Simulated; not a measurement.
**BH3S (triplet): wB97M-V, B2PLYP, RPA-PBE over a scan of the distance B1–H4 along a hydrogen transfer, cc-pVDZ**

How well do these functionals follow the top wave-function level for BH3S (triplet) over a scan of the distance B1–H4 along a hydrogen transfer?

Program: an electronic-structure code, Gaussian basis. Level of theory: cc-pVDZ, all electrons in the functionals, frozen cores in the correlation of double hybrids and RPA. These are calculated values, not measurements.

Plan: wB97M-V, B2PLYP, RPA-PBE, at 1.110 Å; 1.194 Å; 1.290 Å; 1.387 Å; 1.483 Å; 1.580 Å; 1.677 Å; 1.773 Å; 1.870 Å.

11 further runs of the same task are left out: 5 for a known fault of the program, 2 for a mislabelled method, 4 that didn't finish.

## 1. What is computed

The geometry derives from fragments relaxed apart (PBE0/def2-TZVP) and kept rigid, so it is no stationary point. A hydrogen atom is moved between rigid fragments.

5 atoms, charge 0, spin multiplicity 3.

Atoms are counted from 1 here; the program's logs count them from 0.

Bond lengths: B1–H2 1.193 Å, B1–H3 1.193 Å, B1–H4 1.193 Å. Angles: H2–B1–H3 120.0°, H2–B1–H4 120.0°, H3–B1–H4 120.0°.

As a file:

```xyz
5
charge 0, multiplicity 3
B    -2.2704    0.0000    0.0000
H    -2.8671    1.0336    0.0000
H    -2.8671   -1.0336    0.0000
H    -1.0769    0.0000    0.0000
S     0.9796    0.0000    0.0000
```

No dispersion term is added; wB97M-V holds VV10 nonlocal correlation.

The geometry shown and the zero of energy belong to the point 1.194 Å. The yardstick, UCCSDT(Q), and other wave-function levels (R restricted, U unrestricted, valence and pair active spaces) come from earlier runs.

## 2. wB97M-V, 1.110 Å

File in.yaml:

```yaml
crystal:
  periodic: [false, false, false]
  atoms:
    - {symbol: B, position_ang: [-2.268574, 0.000000, 0.000000]}
    - {symbol: H, position_ang: [-2.865307, 1.033571, 0.000000]}
    - {symbol: H, position_ang: [-2.865307, -1.033571, 0.000000]}
    - {symbol: H, position_ang: [-1.158574, 0.000000, 0.000000]}
    - {symbol: S, position_ang: [0.981426, 0.000000, 0.000000]}
basis:
  gaussian: {orbitals: cc-pVDZ}
magnetization: {spin_polarized: true, initial_magnetization: 2}
hamiltonian: {xc: {name: wB97M-V}}
output: {forces: true, orbitals: {seedname: orbitals}}
```

The run is started by

```console
$ dft run in.yaml --threads 1 --pin off --events-out ev --progress --plain --max-ram 2393MiB
```

Output:

```text
Functional definition: wB97M-V
  name "wB97M-V"
  cite "Mardirossian & Head-Gordon, J. Chem. Phys. 144, 214110 (2016) doi:10.1063/1.4952647"
  cite "Becke, J. Chem. Phys. 107, 8554 (1997) doi:10.1063/1.475007"
  cite "Vydrov & Van Voorhis, J. Chem. Phys. 133, 244103 (2010) doi:10.1063/1.3521275"
  # Of w^i u^j: cxij and so on, Table III.
  parameter omega = 0.3/bohr
  parameter cx = 0.15
  parameter cx01 = 1.007
  parameter cx10 = 0.259
  parameter css00 = 0.443
  parameter css04 = -1.437
  parameter css10 = -4.535
  parameter css20 = -3.390
  parameter css43 = 4.278
  parameter cos00 = 1.000
  parameter cos10 = 1.358
  parameter cos20 = 2.924
  parameter cos21 = -8.812
  parameter cos60 = -1.390
  parameter cos61 = 9.142
  parameter b = 6.0
  parameter c = 0.01
  gx(w, u) = 1 - cx + cx01*u + cx10*w
  gss(w, u) = css00 + css04*u^4 + css10*w + css20*w^2 + css43*w^4*u^3
  gos(w, u) = cos00 + cos10*w + (cos20 + cos21*u)*w^2 + (cos60 + cos61*u)*w^6
  exchange = spin_sum(e_x_unif_sr(omega)*gx(b97_w, b97_u_x)) + cx*exact_x_sr(omega) + exact_x_lr(omega)
  correlation = spin_sum(e_c_pw_mod_same_spin*gss(b97_w, b97_u_same))
      + integral(e_c_pw_mod_opposite_spin*gos(b97_w_opposite, b97_u_opposite)) + vv10(b, c)
451 factors; integrals over basis functions are off by at most 1.3e-3 eV
157 factors; integrals over basis functions are off by at most 1.4e-5 eV
mean field evaluation 1: about -11554.8155 eV, gradient 5.3e0 eV
mean field evaluation 2: about -11555.0869 eV, gradient 1.3e0 eV
mean field evaluation 4: about -11555.1660 eV, gradient 5.3e-1 eV
mean field evaluation 8: about -11555.1721 eV, gradient 1.3e-2 eV
mean field evaluation 16: about -11555.1721 eV, gradient 1.4e-5 eV
mean field evaluation 32: about -11555.1721 eV, gradient 5.4e-6 eV
mean field -11555.17210329 eV, -424.6447424188 hartree, gradient 5.4e-6 eV, S^2 2.002192; 2 other end points of the search recorded, 0 dependent functions left out
the calculation of the forces begins
reference -11555.17213724 eV, -424.6447436665 hartree; 13, 11 occupied and 34, 36 virtual orbitals, 451 factors
Total energy: -11555.17213724 eV, -424.6447436665 hartree
Atom 0 at    -2.268574     0.000000     0.000000 Å, force    -2.919092     0.000000     0.000000 eV/Å
Atom 1 at    -2.865307     1.033571     0.000000 Å, force    -0.071075     0.153139     0.000000 eV/Å
Atom 2 at    -2.865307    -1.033571     0.000000 Å, force    -0.071075    -0.153139    -0.000000 eV/Å
Atom 3 at    -1.158574     0.000000     0.000000 Å, force     2.580065     0.000000     0.000000 eV/Å
Atom 4 at     0.981426     0.000000     0.000000 Å, force     0.481176     0.000000     0.000000 eV/Å
Dipole moment:    -0.100551    -0.000000    -0.000000 e Å
```

Run time: 19 s. Hardware: 1 thread of Arm Neoverse V1, shared host.

From the report: ⟨S²⟩ of the determinant 2.002 (pure triplet: 2.00).

## 3. wB97M-V, 1.194 Å

File in.yaml:

```yaml
crystal:
  periodic: [false, false, false]
  atoms:
    - {symbol: B, position_ang: [-2.270406, 0.000000, 0.000000]}
    - {symbol: H, position_ang: [-2.867140, 1.033571, 0.000000]}
    - {symbol: H, position_ang: [-2.867140, -1.033571, 0.000000]}
    - {symbol: H, position_ang: [-1.076941, 0.000000, 0.000000]}
    - {symbol: S, position_ang: [0.979594, 0.000000, 0.000000]}
basis:
  gaussian: {orbitals: cc-pVDZ}
magnetization: {spin_polarized: true, initial_magnetization: 2}
hamiltonian: {xc: {name: wB97M-V}}
output: {orbitals: {seedname: orbitals}}
```

Launched as before.

Output, cut to the lines that bear on the results:

```text
Functional definition: wB97M-V
  name "wB97M-V"
  cite "Mardirossian & Head-Gordon, J. Chem. Phys. 144, 214110 (2016) doi:10.1063/1.4952647"
  cite "Becke, J. Chem. Phys. 107, 8554 (1997) doi:10.1063/1.475007"
  cite "Vydrov & Van Voorhis, J. Chem. Phys. 133, 244103 (2010) doi:10.1063/1.3521275"
  # Of w^i u^j: cxij and so on, Table III.
[...]
  gx(w, u) = 1 - cx + cx01*u + cx10*w
[...]
451 factors; integrals over basis functions are off by at most 1.4e-3 eV
157 factors; integrals over basis functions are off by at most 1.4e-5 eV
[...]
mean field -11555.27587122 eV, -424.6485558202 hartree, gradient 1.5e-6 eV, S^2 2.002497; 2 other end points of the search recorded, 0 dependent functions left out
reference -11555.27590521 eV, -424.6485570692 hartree; 13, 11 occupied and 34, 36 virtual orbitals, 451 factors
Total energy: -11555.27590521 eV, -424.6485570692 hartree
```

Wall time 17 s (1 thread of Arm Neoverse V1, shared host).

From the report: ⟨S²⟩ of the determinant 2.002 (pure triplet: 2.00).

## 4. wB97M-V, 1.290 Å

File in.yaml:

```yaml
crystal:
  periodic: [false, false, false]
  atoms:
    - {symbol: B, position_ang: [-2.272526, 0.000000, 0.000000]}
    - {symbol: H, position_ang: [-2.869260, 1.033571, 0.000000]}
    - {symbol: H, position_ang: [-2.869260, -1.033571, 0.000000]}
    - {symbol: H, position_ang: [-0.982526, 0.000000, 0.000000]}
    - {symbol: S, position_ang: [0.977474, 0.000000, 0.000000]}
basis:
  gaussian: {orbitals: cc-pVDZ}
magnetization: {spin_polarized: true, initial_magnetization: 2}
hamiltonian: {xc: {name: wB97M-V}}
output: {orbitals: {seedname: orbitals}}
```

The command is unchanged.

Output, cut to the lines that bear on the results:

```text
Functional definition: wB97M-V
  name "wB97M-V"
  cite "Mardirossian & Head-Gordon, J. Chem. Phys. 144, 214110 (2016) doi:10.1063/1.4952647"
  cite "Becke, J. Chem. Phys. 107, 8554 (1997) doi:10.1063/1.475007"
  cite "Vydrov & Van Voorhis, J. Chem. Phys. 133, 244103 (2010) doi:10.1063/1.3521275"
  # Of w^i u^j: cxij and so on, Table III.
[...]
  gx(w, u) = 1 - cx + cx01*u + cx10*w
[...]
453 factors; integrals over basis functions are off by at most 1.3e-3 eV
157 factors; integrals over basis functions are off by at most 1.4e-5 eV
[...]
mean field -11555.19404928 eV, -424.6455489191 hartree, gradient 2.1e-6 eV, S^2 2.003229; 2 other end points of the search recorded, 0 dependent functions left out
reference -11555.19408332 eV, -424.6455501700 hartree; 13, 11 occupied and 34, 36 virtual orbitals, 453 factors
Total energy: -11555.19408332 eV, -424.6455501700 hartree
```

Wall time 14 s (1 thread of Arm Neoverse V1, shared host).

From the report: ⟨S²⟩ of the determinant 2.003 (pure triplet: 2.00).

From 1.194 Å: +0.082 eV.

## 5. wB97M-V, 1.387 Å

File in.yaml:

```yaml
crystal:
  periodic: [false, false, false]
  atoms:
    - {symbol: B, position_ang: [-2.274656, 0.000000, 0.000000]}
    - {symbol: H, position_ang: [-2.871390, 1.033571, 0.000000]}
    - {symbol: H, position_ang: [-2.871390, -1.033571, 0.000000]}
    - {symbol: H, position_ang: [-0.887656, 0.000000, 0.000000]}
    - {symbol: S, position_ang: [0.975344, 0.000000, 0.000000]}
basis:
  gaussian: {orbitals: cc-pVDZ}
magnetization: {spin_polarized: true, initial_magnetization: 2}
hamiltonian: {xc: {name: wB97M-V}}
output: {orbitals: {seedname: orbitals}}
```

Launched as before.

Output, cut to the lines that bear on the results:

```text
Functional definition: wB97M-V
  name "wB97M-V"
  cite "Mardirossian & Head-Gordon, J. Chem. Phys. 144, 214110 (2016) doi:10.1063/1.4952647"
  cite "Becke, J. Chem. Phys. 107, 8554 (1997) doi:10.1063/1.475007"
  cite "Vydrov & Van Voorhis, J. Chem. Phys. 133, 244103 (2010) doi:10.1063/1.3521275"
  # Of w^i u^j: cxij and so on, Table III.
[...]
  gx(w, u) = 1 - cx + cx01*u + cx10*w
[...]
454 factors; integrals over basis functions are off by at most 1.3e-3 eV
157 factors; integrals over basis functions are off by at most 1.4e-5 eV
[...]
mean field -11554.99557065 eV, -424.6382549641 hartree, gradient 3.4e-6 eV, S^2 2.004693; 2 other end points of the search recorded, 0 dependent functions left out
reference -11554.99560474 eV, -424.6382562167 hartree; 13, 11 occupied and 34, 36 virtual orbitals, 454 factors
Total energy: -11554.99560474 eV, -424.6382562167 hartree
```

It took 13 s on 1 thread of Arm Neoverse V1, shared host.

From the report: ⟨S²⟩ of the determinant 2.005 (pure triplet: 2.00).

From 1.194 Å: +0.280 eV.

## 6. wB97M-V, 1.483 Å

File in.yaml:

```yaml
crystal:
  periodic: [false, false, false]
  atoms:
    - {symbol: B, position_ang: [-2.276765, 0.000000, 0.000000]}
    - {symbol: H, position_ang: [-2.873498, 1.033571, 0.000000]}
    - {symbol: H, position_ang: [-2.873498, -1.033571, 0.000000]}
    - {symbol: H, position_ang: [-0.793765, 0.000000, 0.000000]}
    - {symbol: S, position_ang: [0.973235, 0.000000, 0.000000]}
basis:
  gaussian: {orbitals: cc-pVDZ}
magnetization: {spin_polarized: true, initial_magnetization: 2}
hamiltonian: {xc: {name: wB97M-V}}
output: {orbitals: {seedname: orbitals}}
```

Same command.

Output, cut to the lines that bear on the results:

```text
Functional definition: wB97M-V
  name "wB97M-V"
  cite "Mardirossian & Head-Gordon, J. Chem. Phys. 144, 214110 (2016) doi:10.1063/1.4952647"
  cite "Becke, J. Chem. Phys. 107, 8554 (1997) doi:10.1063/1.475007"
  cite "Vydrov & Van Voorhis, J. Chem. Phys. 133, 244103 (2010) doi:10.1063/1.3521275"
  # Of w^i u^j: cxij and so on, Table III.
[...]
  gx(w, u) = 1 - cx + cx01*u + cx10*w
[...]
455 factors; integrals over basis functions are off by at most 1.1e-3 eV
157 factors; integrals over basis functions are off by at most 1.4e-5 eV
[...]
mean field -11554.76797239 eV, -424.6298908822 hartree, gradient 4.6e-6 eV, S^2 2.006975; 2 other end points of the search recorded, 0 dependent functions left out
reference -11554.76800651 eV, -424.6298921363 hartree; 13, 11 occupied and 34, 36 virtual orbitals, 455 factors
Total energy: -11554.76800651 eV, -424.6298921363 hartree
```

It took 19 s on 1 thread of Arm Neoverse V1, shared host.

From the report: ⟨S²⟩ of the determinant 2.007 (pure triplet: 2.00).

From 1.194 Å: +0.508 eV.

## 7. wB97M-V, 1.580 Å

File in.yaml:

```yaml
crystal:
  periodic: [false, false, false]
  atoms:
    - {symbol: B, position_ang: [-2.278895, 0.000000, 0.000000]}
    - {symbol: H, position_ang: [-2.875628, 1.033571, 0.000000]}
    - {symbol: H, position_ang: [-2.875628, -1.033571, 0.000000]}
    - {symbol: H, position_ang: [-0.698895, 0.000000, 0.000000]}
    - {symbol: S, position_ang: [0.971105, 0.000000, 0.000000]}
basis:
  gaussian: {orbitals: cc-pVDZ}
magnetization: {spin_polarized: true, initial_magnetization: 2}
hamiltonian: {xc: {name: wB97M-V}}
output: {orbitals: {seedname: orbitals}}
```

Launched as before.

Output, cut to the lines that bear on the results:

```text
Functional definition: wB97M-V
  name "wB97M-V"
  cite "Mardirossian & Head-Gordon, J. Chem. Phys. 144, 214110 (2016) doi:10.1063/1.4952647"
  cite "Becke, J. Chem. Phys. 107, 8554 (1997) doi:10.1063/1.475007"
  cite "Vydrov & Van Voorhis, J. Chem. Phys. 133, 244103 (2010) doi:10.1063/1.3521275"
  # Of w^i u^j: cxij and so on, Table III.
[...]
  gx(w, u) = 1 - cx + cx01*u + cx10*w
[...]
456 factors; integrals over basis functions are off by at most 1.2e-3 eV
157 factors; integrals over basis functions are off by at most 1.4e-5 eV
[...]
mean field -11554.57683618 eV, -424.6228667563 hartree, gradient 5.4e-6 eV, S^2 2.009081; 2 other end points of the search recorded, 0 dependent functions left out
reference -11554.57687034 eV, -424.6228680113 hartree; 13, 11 occupied and 34, 36 virtual orbitals, 456 factors
Total energy: -11554.57687034 eV, -424.6228680113 hartree
```

It took 19 s on 1 thread of Arm Neoverse V1, shared host.

From the report: ⟨S²⟩ of the determinant 2.009 (pure triplet: 2.00).

From 1.194 Å: +0.699 eV.

## 8. wB97M-V, 1.677 Å

File in.yaml:

```yaml
crystal:
  periodic: [false, false, false]
  atoms:
    - {symbol: B, position_ang: [-2.281025, 0.000000, 0.000000]}
    - {symbol: H, position_ang: [-2.877758, 1.033571, 0.000000]}
    - {symbol: H, position_ang: [-2.877758, -1.033571, 0.000000]}
    - {symbol: H, position_ang: [-0.604025, 0.000000, 0.000000]}
    - {symbol: S, position_ang: [0.968975, 0.000000, 0.000000]}
basis:
  gaussian: {orbitals: cc-pVDZ}
magnetization: {spin_polarized: true, initial_magnetization: 2}
hamiltonian: {xc: {name: wB97M-V}}
output: {orbitals: {seedname: orbitals}}
```

Same command.

Output, cut to the lines that bear on the results:

```text
Functional definition: wB97M-V
  name "wB97M-V"
  cite "Mardirossian & Head-Gordon, J. Chem. Phys. 144, 214110 (2016) doi:10.1063/1.4952647"
  cite "Becke, J. Chem. Phys. 107, 8554 (1997) doi:10.1063/1.475007"
  cite "Vydrov & Van Voorhis, J. Chem. Phys. 133, 244103 (2010) doi:10.1063/1.3521275"
  # Of w^i u^j: cxij and so on, Table III.
[...]
  gx(w, u) = 1 - cx + cx01*u + cx10*w
[...]
454 factors; integrals over basis functions are off by at most 1.6e-3 eV
157 factors; integrals over basis functions are off by at most 1.4e-5 eV
[...]
mean field -11554.46795639 eV, -424.6188654978 hartree, gradient 5.6e-6 eV, S^2 2.008949; 1 other end points of the search recorded, 0 dependent functions left out
reference -11554.46799055 eV, -424.6188667531 hartree; 13, 11 occupied and 34, 36 virtual orbitals, 454 factors
Total energy: -11554.46799055 eV, -424.6188667531 hartree
```

It took 18 s on 1 thread of Arm Neoverse V1, shared host.

From the report: ⟨S²⟩ of the determinant 2.009 (pure triplet: 2.00).

From 1.194 Å: +0.808 eV.

## 9. wB97M-V, 1.773 Å

File in.yaml:

```yaml
crystal:
  periodic: [false, false, false]
  atoms:
    - {symbol: B, position_ang: [-2.283133, 0.000000, 0.000000]}
    - {symbol: H, position_ang: [-2.879866, 1.033571, 0.000000]}
    - {symbol: H, position_ang: [-2.879866, -1.033571, 0.000000]}
    - {symbol: H, position_ang: [-0.510133, 0.000000, 0.000000]}
    - {symbol: S, position_ang: [0.966867, 0.000000, 0.000000]}
basis:
  gaussian: {orbitals: cc-pVDZ}
magnetization: {spin_polarized: true, initial_magnetization: 2}
hamiltonian: {xc: {name: wB97M-V}}
output: {forces: true, orbitals: {seedname: orbitals}}
```

Same command.

Output:

```text
Functional definition: wB97M-V
  name "wB97M-V"
  cite "Mardirossian & Head-Gordon, J. Chem. Phys. 144, 214110 (2016) doi:10.1063/1.4952647"
  cite "Becke, J. Chem. Phys. 107, 8554 (1997) doi:10.1063/1.475007"
  cite "Vydrov & Van Voorhis, J. Chem. Phys. 133, 244103 (2010) doi:10.1063/1.3521275"
  # Of w^i u^j: cxij and so on, Table III.
  parameter omega = 0.3/bohr
  parameter cx = 0.15
  parameter cx01 = 1.007
  parameter cx10 = 0.259
  parameter css00 = 0.443
  parameter css04 = -1.437
  parameter css10 = -4.535
  parameter css20 = -3.390
  parameter css43 = 4.278
  parameter cos00 = 1.000
  parameter cos10 = 1.358
  parameter cos20 = 2.924
  parameter cos21 = -8.812
  parameter cos60 = -1.390
  parameter cos61 = 9.142
  parameter b = 6.0
  parameter c = 0.01
  gx(w, u) = 1 - cx + cx01*u + cx10*w
  gss(w, u) = css00 + css04*u^4 + css10*w + css20*w^2 + css43*w^4*u^3
  gos(w, u) = cos00 + cos10*w + (cos20 + cos21*u)*w^2 + (cos60 + cos61*u)*w^6
  exchange = spin_sum(e_x_unif_sr(omega)*gx(b97_w, b97_u_x)) + cx*exact_x_sr(omega) + exact_x_lr(omega)
  correlation = spin_sum(e_c_pw_mod_same_spin*gss(b97_w, b97_u_same))
      + integral(e_c_pw_mod_opposite_spin*gos(b97_w_opposite, b97_u_opposite)) + vv10(b, c)
454 factors; integrals over basis functions are off by at most 1.8e-3 eV
157 factors; integrals over basis functions are off by at most 1.4e-5 eV
mean field evaluation 1: about -11554.0544 eV, gradient 5.8e0 eV
mean field evaluation 2: about -11554.3307 eV, gradient 2.3e0 eV
mean field evaluation 4: about -11554.3737 eV, gradient 8.4e-1 eV
mean field evaluation 8: about -11554.4274 eV, gradient 5.5e-2 eV
mean field evaluation 16: about -11554.4275 eV, gradient 8.7e-5 eV
mean field evaluation 32: about -11554.4275 eV, gradient 4.8e-6 eV
mean field -11554.42746578 eV, -424.6173774953 hartree, gradient 4.8e-6 eV, S^2 2.006743; 1 other end points of the search recorded, 0 dependent functions left out
the calculation of the forces begins
reference -11554.42749994 eV, -424.6173787506 hartree; 13, 11 occupied and 34, 36 virtual orbitals, 454 factors
Total energy: -11554.42749994 eV, -424.6173787506 hartree
Atom 0 at    -2.283133     0.000000     0.000000 Å, force    -0.014608    -0.000000     0.000000 eV/Å
Atom 1 at    -2.879866     1.033571     0.000000 Å, force     0.241967     0.366706     0.000000 eV/Å
Atom 2 at    -2.879866    -1.033571     0.000000 Å, force     0.241967    -0.366706    -0.000000 eV/Å
Atom 3 at    -0.510133     0.000000     0.000000 Å, force    -0.290647     0.000000    -0.000000 eV/Å
Atom 4 at     0.966867     0.000000     0.000000 Å, force    -0.178679     0.000000     0.000000 eV/Å
Dipole moment:    -0.419146     0.000000     0.000000 e Å
```

Run time: 19 s. Hardware: 1 thread of Arm Neoverse V1, shared host.

From the report: ⟨S²⟩ of the determinant 2.007 (pure triplet: 2.00).

From 1.194 Å: +0.848 eV.

## 10. wB97M-V, 1.870 Å

File in.yaml:

```yaml
crystal:
  periodic: [false, false, false]
  atoms:
    - {symbol: B, position_ang: [-2.285263, 0.000000, 0.000000]}
    - {symbol: H, position_ang: [-2.881996, 1.033571, 0.000000]}
    - {symbol: H, position_ang: [-2.881996, -1.033571, 0.000000]}
    - {symbol: H, position_ang: [-0.415263, 0.000000, 0.000000]}
    - {symbol: S, position_ang: [0.964737, 0.000000, 0.000000]}
basis:
  gaussian: {orbitals: cc-pVDZ}
magnetization: {spin_polarized: true, initial_magnetization: 2}
hamiltonian: {xc: {name: wB97M-V}}
output: {orbitals: {seedname: orbitals}}
```

The command is unchanged.

Output, cut to the lines that bear on the results:

```text
Functional definition: wB97M-V
  name "wB97M-V"
  cite "Mardirossian & Head-Gordon, J. Chem. Phys. 144, 214110 (2016) doi:10.1063/1.4952647"
  cite "Becke, J. Chem. Phys. 107, 8554 (1997) doi:10.1063/1.475007"
  cite "Vydrov & Van Voorhis, J. Chem. Phys. 133, 244103 (2010) doi:10.1063/1.3521275"
  # Of w^i u^j: cxij and so on, Table III.
[...]
  gx(w, u) = 1 - cx + cx01*u + cx10*w
[...]
457 factors; integrals over basis functions are off by at most 1.8e-3 eV
157 factors; integrals over basis functions are off by at most 1.4e-5 eV
[...]
mean field -11554.37769655 eV, -424.6155485096 hartree, gradient 3.4e-6 eV, S^2 2.004502; 2 other end points of the search recorded, 0 dependent functions left out
reference -11554.37773070 eV, -424.6155497647 hartree; 13, 11 occupied and 34, 36 virtual orbitals, 457 factors
Total energy: -11554.37773070 eV, -424.6155497647 hartree
```

It took 18 s on 1 thread of Arm Neoverse V1, shared host.

From the report: ⟨S²⟩ of the determinant 2.005 (pure triplet: 2.00).

From 1.194 Å: +0.898 eV.

## 11. B2PLYP, 1.110 Å

File in.yaml:

```yaml
crystal:
  periodic: [false, false, false]
  atoms:
    - {symbol: B, position_ang: [-2.268574, 0.000000, 0.000000]}
    - {symbol: H, position_ang: [-2.865307, 1.033571, 0.000000]}
    - {symbol: H, position_ang: [-2.865307, -1.033571, 0.000000]}
    - {symbol: H, position_ang: [-1.158574, 0.000000, 0.000000]}
    - {symbol: S, position_ang: [0.981426, 0.000000, 0.000000]}
basis:
  gaussian: {orbitals: cc-pVDZ}
magnetization: {spin_polarized: true, initial_magnetization: 2}
hamiltonian: {xc: {name: B2PLYP}}
correlation: {electrons: outside_noble_gas}
```

Same command.

Output, cut to the lines that bear on the results:

```text
Functional definition: B2PLYP
  name "B2PLYP"
  cite "Grimme, J. Chem. Phys. 124, 034108 (2006) doi:10.1063/1.2148954"
  cite "Becke, Phys. Rev. A 38, 3098 (1988) doi:10.1103/PhysRevA.38.3098"
  cite "Lee, Yang & Parr, Phys. Rev. B 37, 785 (1988) doi:10.1103/PhysRevB.37.785"
[...]
451 factors; integrals over basis functions are off by at most 1.3e-3 eV
[...]
mean field -11550.31173139 eV, -424.4661270462 hartree, gradient 2.7e-6 eV, S^2 2.004636; 4 other end points of the search recorded, 0 dependent functions left out
6 core orbitals not correlated: weight in the atoms' cores, before any rotation towards them, 1.000 or more for the frozen orbitals, at most 0.000 for the correlated occupied ones
reference -11550.31187001 eV, -424.4661321403 hartree; 7, 5 occupied and 34, 36 virtual orbitals, 451 factors
second order -6.03426031 eV of doubles, -0.00000000 eV of singles
Total energy: -11551.94112029 eV, -424.5260059839 hartree
```

Wall time 4.2 s (1 thread of Arm Neoverse V1, shared host).

From the report: ⟨S²⟩ of the determinant 2.005 (pure triplet: 2.00).

[end of part 1 of 3]
